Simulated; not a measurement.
In DFT-r²SCAN with PAW potentials, Cr in the bcc (W type) structure (Im-3m) relaxes to a = 2.959 Å.

Electronic character: metallic (no gap). The magnetic state found is antiferromagnetic.

An equation-of-state fit gives a bulk modulus of 108 GPa. The elastic constants imply a Debye temperature near 590 K.

Measured, for comparison: a (Å) 2.877 [static lattice; 0 K; as given in H. Levämäki, M. P. J. Punkkinen, K. Kokko et al., Physical Review B (2014), arXiv:1402.3671] against 2.959; B₀ (GPa) 194 [static lattice; 0 K; sources disagree; as given in H. Levämäki, M. P. J. Punkkinen, K. Kokko et al., Physical Review B (2014), arXiv:1402.3671] against 108. The calculation is for a static lattice.

The cell was relaxed with r²SCAN under the symmetry of its start, as lowered by the spin order. Spin order of the final state: antiferromagnetic, chosen from 3 collinear starts compared on coarse meshes (ties went to the first, and starts can fall back to one state), not a proven ground state. Textbook magnetic order: a spin-density-wave antiferromagnet. Other orbital occupations within this spin state were not tried. As this level gives no gap, shear constants depend on the k-mesh and smearing (Fermi–Dirac, 0.1 eV here).

Potentials: the later of the program's two PAW sets.
